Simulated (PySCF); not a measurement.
# 2-methyl-2-butene: geometry, NMR shifts, spin-spin couplings, electronic excitations and core binding energies

Wanted: the NMR shifts, spin-spin couplings, electronic excitations and core binding energies of 2-methyl-2-butene (`CC=C(C)C`), by calculation.

The runs use PySCF 2.14.0, with density-fitted response routines of our own; the level of theory stands in each step. All values are computed, except where a source is named. Atoms are numbered from 0 throughout.

## 1. Starting geometry

15 atoms, charge 0, multiplicity 1; geometry from: MMFF94s.

Bonds of the start (Å): C0–C1 1.50, C1–C2 1.35, C2–C3 1.50, C2–C4 1.51, C0–H5 1.09, C0–H6 1.09, C0–H7 1.09, C1–H8 1.09, C3–H9 1.10, C3–H10 1.10, C3–H11 1.09, C4–H12 1.10, C4–H13 1.09, C4–H14 1.09.

## 2. Relaxing the molecule at PBE0-D3(BJ)/def2-SVP

What the job is given:

```
{"job": {"xc": "PBE0", "basis": "def2-SVP", "d3": "d3bj", "grid": 1, "kind": "geom"}, "charge": 0, "multiplicity": 1}
C      2.063722    -0.368284    -0.341323
C      0.799827     0.410608    -0.522231
C     -0.415941     0.165961     0.004147
C     -0.760041    -0.981590     0.913018
C     -1.577539     1.077361    -0.299920
H      2.422994    -0.715184    -1.315381
H      1.957485    -1.241045     0.304659
H      2.833168     0.277606     0.093397
H      0.915884     1.280425    -1.168987
H     -1.543556    -1.597567     0.458978
H     -1.132501    -0.602708     1.870722
H      0.084416    -1.638186     1.129844
H     -1.297439     1.902637    -0.963044
H     -2.381064     0.516804    -0.788875
H     -1.969413     1.513162     0.624995
```

The run is started by

```sh
$ OMP_NUM_THREADS=1 python probes_run.py task.json out
```

The driver reads the jobs from task.json and runs them one after another.

**Question.** This job is followed by: GIAO PBE0/pcSseg-1 NMR shielding, non-relativistic, gas phase; B3LYP/pcJ-1 indirect spin-spin coupling, non-relativistic, gas phase; TDDFT CAM-B3LYP/def2-SVPD, vertical, gas phase, core orbitals frozen in the response; GIAO PBE0/pcSseg-2 NMR shielding, non-relativistic, gas phase; delta-SCF UKS SCAN, pcX-2 on the ionised atom, pcseg-1 elsewhere, spin-free X2C. What will the session give for the following? rotational constants (main isotopes); ¹³C shifts against TMS (PBE0/pcSseg-1); ¹H shifts against TMS (PBE0/pcSseg-1, means over atoms taken as alike); surface potential, 1st and 99th percentile; largest coupling of the table (B3LYP/pcJ-1); lowest singlet (CAM-B3LYP/def2-SVPD); brightest single state of those computed; lowest triplet; vertical ionisation energy (ΔSCF); C1s binding energies, SCAN/pcX-2; range of the shift of C2.

As calculated:

| quantity | value |
| --- | --- |
| rotational constants (main isotopes) | 8.07, 3.53, 2.57 GHz |
| ¹³C shifts against TMS (PBE0/pcSseg-1) | 138.6, 128.0, 28.3, 18.1, 16.2 ppm |
| ¹H shifts against TMS (PBE0/pcSseg-1, means over atoms taken as alike) | 5.38, 1.72, 1.70, 1.65 ppm |
| surface potential, 1st and 99th percentile | -0.80 V and 0.60 V |
| largest coupling of the table (B3LYP/pcJ-1) | ¹J(C,H) C1–H8, 157.4 Hz |
| lowest singlet (CAM-B3LYP/def2-SVPD) | 6.38 eV (194 nm), f = 0.000 |
| brightest single state of those computed | state 2, 7.08 eV, f = 0.526 |
| lowest triplet | 4.24 eV |
| vertical ionisation energy (ΔSCF) | 8.71 eV |
| C1s binding energies, SCAN/pcX-2 | C3 290.55, C0 290.53, C4 290.51, C2 290.10, C1 289.74 eV |
| range of the shift of C2 | 138.6 to 144.8 ppm |

The most deshielded hydrogen is H8 (hydrogen on an alkene CH), at 5.38 ppm: attached to an sp2 carbon and in the plane of the double bond. At PBE0/pcSseg-1: The widest tensor belongs to C2: span 228 ppm, with a paramagnetic part of -215 ppm. In the run at B3LYP/pcJ-1, the largest coupling of the table is C1–H8, 157.4 Hz, of which the Fermi-contact term gives 156.0 Hz. The first singlet state (HOMO→LUMO 0.93) lies at 6.38 eV and is dark; of the 10 states computed, the strongest absorption comes from state 2 at 7.08 eV. The lowest triplet lies 2.14 eV below the lowest singlet (triplets in Tamm-Dancoff, singlets in full TDDFT). At CAM-B3LYP/def2-SVPD, the highest states lie near or above the ionisation energy, where they hang on the basis. ΔSCF puts the ionisation energy at 8.71 eV, 0.80 eV above −ε(HOMO). The dipole moment, 0.21 D, compares with 0.34 D measured (one conformer here). The C1s levels kept as sound span 0.81 eV, from C1 (alkene CH) up to C3 (allylic methyl carbon). In ppm, C2 moves most: its shift spreads over 6.1 ppm, from 138.6 (PBE0/pcSseg-1) to 144.8 (PBE0/pcSseg-2).

**Sources of the measured values.**

From Muller, Mokrushina, Arlt, J. Chem. Eng. Data 57 (2012) 1231, supporting information: dipole moment (phase not stated) 0.339 D.

Timing: 6 timed runs behind this (inputs of 15 atoms) took 15 to 47 s of wall time each (median 40 s), on one thread of Arm Neoverse V1. For example: PBE0/pcSseg-1 NMR shielding, 15 s; B3LYP/pcJ-1 indirect spin-spin coupling, 30 s; PBE0/pcSseg-2 NMR shielding, 42 s; TDDFT CAM-B3LYP/def2-SVPD, 45 s; PBE0-D3(BJ)/def2-SVP geometry optimisation, 47 s. The times give a sense of scale, and aren't a controlled comparison. The hosts were shared, so the times are rough.
